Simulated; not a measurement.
## Rock-salt SnTe (cubic form, which distorts at low temperature): properties by level of theory

Reference values: lattice constant a 6.316 Å (measured, room temperature, not corrected to a static lattice; as tabulated in Maiti et al. (2022), arXiv:2109.01420); bulk modulus 37.8 GPa (measured, temperature not stated, no zero-point or thermal correction; as tabulated in Toher et al. (2017), arXiv:1611.05714); band gap 0.3 eV (measured, 4 K, zero-point motion not removed, bulk gap, ARPES or transport; rounded; as tabulated in Ando (2013), arXiv:1304.5693).

```tsv
level (code)	lattice constant a (Å)	bulk modulus (GPa)	band gap (eV)
LDA	6.235	50.6	0.00
BLYP	6.597	32.9	0.09
PBE	6.410	40.0	0.00
RPBE	6.484	36.2	0.00
LC-ωPBE	6.327	50.0	3.40
Hartree–Fock	6.665	35.3	3.64
```

Differences from the reference values (errors of the level alone only where the reference is corrected to a static lattice):

```tsv
level	lattice constant a (%)	bulk modulus (%)
LDA	-1.28	+34
BLYP	+4.45	-13.0
PBE	+1.49	+5.8
RPBE	+2.66	-4.2
LC-ωPBE	+0.17	+32
Hartree–Fock	+5.53	-6.6
```

Nearest: lattice constant a, not ranked (reference at room or unstated temperature); bulk modulus, not ranked (reference at room or unstated temperature).

Computed values are for a static lattice. Spin–orbit coupling is included only where a level's name says +SOC; with heavier elements it mostly lowers gaps and can invert bands. A gap of zero means that the bands touch or overlap; how far they overlap is not shown.  LDA, BLYP, PBE, RPBE, LC-ωPBE, Hartree–Fock: symmetry holds this phase in the static calculation, where it need not be a minimum. Band gaps are at the measured cell, that of LC-ωPBE at the level's own relaxed cell; lattice constants and bulk moduli come from each level's own equation of state. Cutoffs and k meshes differ between the levels. The program's density-functional and Hartree–Fock values are scalar-relativistic unless marked +SOC, with PAW data made under PBE.

Caveats: symmetry holds this phase in the static calculation, where it need not be a minimum (LDA, BLYP, PBE, RPBE, LC-ωPBE, Hartree–Fock); the cell's volume is over a tenth larger than the published one: the level's own overestimate first of all, though another phase or state, or a fault of the published cell, is possible (BLYP, Hartree–Fock). The program's density-functional and Hartree–Fock values are scalar-relativistic unless marked +SOC, with PAW data made under PBE.

Differences are worked out from the printed values.

The computed numbers hold no vibrational or temperature effects.

The program is a quantum-chemistry and plane-wave code.
